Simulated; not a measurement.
# NS (doublet): RPA-PBE over a scan of the distance N1–S2, cc-pVDZ

Aim: run NS (doublet) with these functionals over a scan of the distance N1–S2, and hold them against the top wave-function level at the same points.

Computed with an electronic-structure code, Gaussian basis. Level: cc-pVDZ, all electrons in the functionals, frozen cores in the correlation of double hybrids and RPA.

Plan: RPA-PBE, at 1.173 Å; 1.321 Å; 1.486 Å; 1.649 Å; 1.831 Å; 2.003 Å; 2.400 Å; 2.698 Å; 3.312 Å; 4.027 Å; 5.166 Å.

27 further runs of the same task are left out: 7 for a known fault of the program, 17 that didn't finish, 3 set aside as unsound or not needed.

### Step 1. What is computed

The geometry derives from a PBE0/def2-TZVP stationary point (not a proven minimum). One bond is set to the value named and the two fragments are kept rigid.

2 atoms, charge 0, spin multiplicity 2.

Atoms are counted from 1 here; the program's logs count them from 0.

Bond lengths: N1–S2 1.486 Å.

As a file:

```xyz
2
charge 0, multiplicity 2
N     0.00000    0.00000    0.00000
S     0.00000    0.00000    1.48560
```

No dispersion term is added.

The geometry shown and the zero of energy belong to the point 1.486 Å. The yardstick, UCCSDT(Q), and other wave-function levels (R restricted, U unrestricted, valence and pair active spaces) come from earlier runs.

### Step 2. RPA-PBE, 1.173 Å

in.yaml reads:

```yaml
crystal:
  periodic: [false, false, false]
  atoms:
    - {symbol: N, position_ang: [0.000000, 0.000000, 0.000000]}
    - {symbol: S, position_ang: [0.000000, 0.000000, 1.173000]}
basis:
  gaussian: {orbitals: cc-pVDZ}
magnetization: {spin_polarized: true, initial_magnetization: 1}
hamiltonian: {xc: {name: PBE}}
correlation: {method: rpa, electrons: outside_noble_gas}
```

On the command line:

```bash
dft run in.yaml --threads 1 --pin off --events-out ev --progress --plain --max-ram 2393MiB
```

The program printed:

```text
Functional definition: PBE
  name "PBE"
  cite "Perdew, Burke & Ernzerhof, Phys. Rev. Lett. 77, 3865 (1996) doi:10.1103/PhysRevLett.77.3865"
  parent pbe
  parameter kappa = 0.804
  parameter beta = 0.06672455060314922
  exchange = pbe_x(kappa = kappa, mu = beta*pi^2/3)
  correlation = pbe_c(beta = beta)
330 factors; integrals over basis functions are off by at most 9.2e-4 eV
mean field evaluation 1: about -12298.7188 eV, gradient 5.2e1 eV
mean field evaluation 2: about -12298.7154 eV, gradient 5.2e1 eV
mean field evaluation 4: about -12309.5585 eV, gradient 5.4e0 eV
mean field evaluation 8: about -12309.7603 eV, gradient 1.5e-1 eV
mean field evaluation 16: about -12309.7604 eV, gradient 6.1e-6 eV
mean field evaluation 32: about -12294.9134 eV, gradient 3.5e1 eV
mean field -12309.76044241 eV, -452.3753524033 hartree, gradient 6.1e-6 eV, S^2 0.751371; 2 other end points of the search recorded, 0 dependent functions left out
6 core orbitals not correlated: weight in the atoms' cores, before any rotation towards them, 1.000 or more for the frozen orbitals, at most 0.000 for the correlated occupied ones
reference -12290.45074270 eV, -451.6657340274 hartree; 6, 5 occupied and 20, 21 virtual orbitals, 330 factors
Total energy: -12301.14743947 eV, -452.0588303832 hartree
```

Run time: 0.72 s. Hardware: 1 thread of Intel Xeon Platinum 8488C, shared host.

From the report: ⟨S²⟩ of the determinant 0.751 (pure doublet: 0.75).

### Step 3. RPA-PBE, 1.321 Å

in.yaml, as its differences from that of step 2:

```diff
@@ -4,3 +4,3 @@
     - {symbol: N, position_ang: [0.000000, 0.000000, 0.000000]}
-    - {symbol: S, position_ang: [0.000000, 0.000000, 1.173000]}
+    - {symbol: S, position_ang: [0.000000, 0.000000, 1.321000]}
 basis:
```

Launched as before.

The program printed:

```text
Functional definition: PBE
  name "PBE"
  cite "Perdew, Burke & Ernzerhof, Phys. Rev. Lett. 77, 3865 (1996) doi:10.1103/PhysRevLett.77.3865"
  parent pbe
  parameter kappa = 0.804
  parameter beta = 0.06672455060314922
  exchange = pbe_x(kappa = kappa, mu = beta*pi^2/3)
  correlation = pbe_c(beta = beta)
330 factors; integrals over basis functions are off by at most 1.4e-3 eV
mean field evaluation 1: about -12305.8655 eV, gradient 4.7e1 eV
mean field evaluation 2: about -12305.8587 eV, gradient 4.7e1 eV
mean field evaluation 4: about -12314.9025 eV, gradient 6.4e0 eV
mean field evaluation 8: about -12315.1225 eV, gradient 2.7e-1 eV
mean field evaluation 16: about -12315.1229 eV, gradient 4.9e-6 eV
mean field evaluation 32: about -12315.1229 eV, gradient 9.3e-5 eV
mean field -12315.12291322 eV, -452.5724195707 hartree, gradient 4.9e-6 eV, S^2 0.751678; 2 other end points of the search recorded, 0 dependent functions left out
6 core orbitals not correlated: weight in the atoms' cores, before any rotation towards them, 1.000 or more for the frozen orbitals, at most 0.000 for the correlated occupied ones
reference -12295.40586819 eV, -451.8478315305 hartree; 6, 5 occupied and 20, 21 virtual orbitals, 330 factors
Total energy: -12306.67117255 eV, -452.2618238299 hartree
```

Run time: 0.87 s. Hardware: 1 thread of Intel Xeon Platinum 8488C, shared host.

From the report: ⟨S²⟩ of the determinant 0.752 (pure doublet: 0.75).

### Step 4. RPA-PBE, 1.486 Å

in.yaml, as its differences from that of step 3:

```diff
@@ -4,3 +4,3 @@
     - {symbol: N, position_ang: [0.000000, 0.000000, 0.000000]}
-    - {symbol: S, position_ang: [0.000000, 0.000000, 1.321000]}
+    - {symbol: S, position_ang: [0.000000, 0.000000, 1.485600]}
 basis:
```

Same command.

The program printed:

```text
Functional definition: PBE
  name "PBE"
  cite "Perdew, Burke & Ernzerhof, Phys. Rev. Lett. 77, 3865 (1996) doi:10.1103/PhysRevLett.77.3865"
  parent pbe
  parameter kappa = 0.804
  parameter beta = 0.06672455060314922
  exchange = pbe_x(kappa = kappa, mu = beta*pi^2/3)
  correlation = pbe_c(beta = beta)
330 factors; integrals over basis functions are off by at most 1.0e-3 eV
mean field evaluation 1: about -12308.5955 eV, gradient 4.3e1 eV
mean field evaluation 2: about -12308.5916 eV, gradient 4.3e1 eV
mean field evaluation 4: about -12316.5260 eV, gradient 8.4e0 eV
mean field evaluation 8: about -12316.8493 eV, gradient 1.9e-1 eV
mean field evaluation 16: about -12316.8496 eV, gradient 3.2e-5 eV
mean field evaluation 32: about -12316.8496 eV, gradient 4.8e-4 eV
mean field evaluation 64: about -12313.2518 eV, gradient 7.3e0 eV
mean field -12316.84961854 eV, -452.6358748209 hartree, gradient 2.3e-6 eV, S^2 0.752524; 1 other end points of the search recorded, 0 dependent functions left out
6 core orbitals not correlated: weight in the atoms' cores, before any rotation towards them, 1.000 or more for the frozen orbitals, at most 0.000 for the correlated occupied ones
reference -12296.55361165 eV, -451.8900103246 hartree; 6, 5 occupied and 20, 21 virtual orbitals, 330 factors
Total energy: -12308.51323241 eV, -452.3295182811 hartree
```

Wall time 1 s (1 thread of Intel Xeon Platinum 8488C, shared host).

From the report: ⟨S²⟩ of the determinant 0.753 (pure doublet: 0.75).

### Step 5. RPA-PBE, 1.649 Å

in.yaml, as its differences from that of step 4:

```diff
@@ -4,3 +4,3 @@
     - {symbol: N, position_ang: [0.000000, 0.000000, 0.000000]}
-    - {symbol: S, position_ang: [0.000000, 0.000000, 1.485600]}
+    - {symbol: S, position_ang: [0.000000, 0.000000, 1.649000]}
 basis:
```

Same command.

The program printed:

```text
Functional definition: PBE
  name "PBE"
  cite "Perdew, Burke & Ernzerhof, Phys. Rev. Lett. 77, 3865 (1996) doi:10.1103/PhysRevLett.77.3865"
  parent pbe
  parameter kappa = 0.804
  parameter beta = 0.06672455060314922
  exchange = pbe_x(kappa = kappa, mu = beta*pi^2/3)
  correlation = pbe_c(beta = beta)
332 factors; integrals over basis functions are off by at most 1.2e-3 eV
mean field evaluation 1: about -12308.8086 eV, gradient 4.1e1 eV
mean field evaluation 2: about -12308.8076 eV, gradient 4.1e1 eV
mean field evaluation 4: about -12316.2487 eV, gradient 9.4e0 eV
mean field evaluation 8: about -12316.6643 eV, gradient 2.2e-1 eV
mean field evaluation 16: about -12316.6651 eV, gradient 4.1e-4 eV
mean field evaluation 32: about -12316.6650 eV, gradient 1.3e-1 eV
mean field evaluation 64: about -12313.5016 eV, gradient 5.3e0 eV
mean field -12316.66509911 eV, -452.6290938570 hartree, gradient 3.8e-6 eV, S^2 0.756753; 2 other end points of the search recorded, 0 dependent functions left out
6 core orbitals not correlated: weight in the atoms' cores, before any rotation towards them, 1.000 or more for the frozen orbitals, at most 0.000 for the correlated occupied ones
reference -12295.75717320 eV, -451.8607417514 hartree; 6, 5 occupied and 20, 21 virtual orbitals, 332 factors
Total energy: -12308.43805290 eV, -452.3267554850 hartree
```

It took 1.1 s on 1 thread of Intel Xeon Platinum 8488C, shared host.

From the report: ⟨S²⟩ of the determinant 0.757 (pure doublet: 0.75).

From 1.486 Å: +0.075 eV.

### Step 6. RPA-PBE, 1.831 Å

in.yaml, as its differences from that of step 5:

```diff
@@ -4,3 +4,3 @@
     - {symbol: N, position_ang: [0.000000, 0.000000, 0.000000]}
-    - {symbol: S, position_ang: [0.000000, 0.000000, 1.649000]}
+    - {symbol: S, position_ang: [0.000000, 0.000000, 1.831000]}
 basis:
```

The command is unchanged.

The program printed:

```text
Functional definition: PBE
  name "PBE"
  cite "Perdew, Burke & Ernzerhof, Phys. Rev. Lett. 77, 3865 (1996) doi:10.1103/PhysRevLett.77.3865"
  parent pbe
  parameter kappa = 0.804
  parameter beta = 0.06672455060314922
  exchange = pbe_x(kappa = kappa, mu = beta*pi^2/3)
  correlation = pbe_c(beta = beta)
332 factors; integrals over basis functions are off by at most 1.4e-3 eV
mean field evaluation 1: about -12307.7958 eV, gradient 4.1e1 eV
mean field evaluation 2: about -12307.7938 eV, gradient 4.1e1 eV
mean field evaluation 4: about -12315.3183 eV, gradient 8.0e0 eV
mean field evaluation 8: about -12315.6551 eV, gradient 3.2e-1 eV
mean field evaluation 16: about -12315.6599 eV, gradient 1.5e-2 eV
mean field evaluation 32: about -12315.6599 eV, gradient 2.0e-6 eV
mean field evaluation 64: about -12315.6586 eV, gradient 3.8e-1 eV
mean field evaluation 96: about -12304.5654 eV, gradient 1.4e1 eV
mean field -12315.65988989 eV, -452.5921530994 hartree, gradient 3.4e-6 eV, S^2 0.823110; 6 other end points of the search recorded, 0 dependent functions left out
6 core orbitals not correlated: weight in the atoms' cores, before any rotation towards them, 1.000 or more for the frozen orbitals, at most 0.000 for the correlated occupied ones
reference -12294.29732533 eV, -451.8070933317 hartree; 6, 5 occupied and 20, 21 virtual orbitals, 332 factors
Total energy: -12307.56686284 eV, -452.2947398410 hartree
```

It took 1.8 s on 1 thread of Intel Xeon Platinum 8488C, shared host.

From the report: ⟨S²⟩ of the determinant 0.823 (pure doublet: 0.75).

From 1.486 Å: +0.946 eV.

### Step 7. RPA-PBE, 2.003 Å

in.yaml, as its differences from that of step 6:

```diff
@@ -4,3 +4,3 @@
     - {symbol: N, position_ang: [0.000000, 0.000000, 0.000000]}
-    - {symbol: S, position_ang: [0.000000, 0.000000, 1.831000]}
+    - {symbol: S, position_ang: [0.000000, 0.000000, 2.003000]}
 basis:
```

Same command.

The program printed:

```text
Functional definition: PBE
  name "PBE"
  cite "Perdew, Burke & Ernzerhof, Phys. Rev. Lett. 77, 3865 (1996) doi:10.1103/PhysRevLett.77.3865"
  parent pbe
  parameter kappa = 0.804
  parameter beta = 0.06672455060314922
  exchange = pbe_x(kappa = kappa, mu = beta*pi^2/3)
  correlation = pbe_c(beta = beta)
330 factors; integrals over basis functions are off by at most 1.2e-3 eV
mean field evaluation 1: about -12306.2651 eV, gradient 4.2e1 eV
mean field evaluation 2: about -12306.2640 eV, gradient 4.2e1 eV
mean field evaluation 4: about -12314.2749 eV, gradient 5.7e0 eV
mean field evaluation 8: about -12314.5431 eV, gradient 6.0e-1 eV
mean field evaluation 16: about -12314.6178 eV, gradient 1.4e-3 eV
mean field evaluation 32: about -12314.6178 eV, gradient 1.3e-6 eV
mean field evaluation 64: about -12313.2400 eV, gradient 2.5e-6 eV
mean field evaluation 96: about -12314.6115 eV, gradient 5.3e-1 eV
mean field evaluation 128: about -12306.1422 eV, gradient 1.6e1 eV
mean field evaluation 160: about -12308.8214 eV, gradient 4.9e0 eV
mean field -12314.61784690 eV, -452.5538587256 hartree, gradient 1.2e-6 eV, S^2 1.188320; 10 other end points of the search recorded, 0 dependent functions left out
6 core orbitals not correlated: weight in the atoms' cores, before any rotation towards them, 1.000 or more for the frozen orbitals, at most 0.000 for the correlated occupied ones
reference -12294.01027519 eV, -451.7965444338 hartree; 6, 5 occupied and 20, 21 virtual orbitals, 330 factors
Total energy: -12306.51503903 eV, -452.2560860288 hartree
```

It took 2.9 s on 1 thread of Intel Xeon Platinum 8488C, shared host.

From the report: ⟨S²⟩ of the determinant 1.188 (pure doublet: 0.75).

From 1.486 Å: +1.998 eV.

(Part 1 of 2 ends here.)
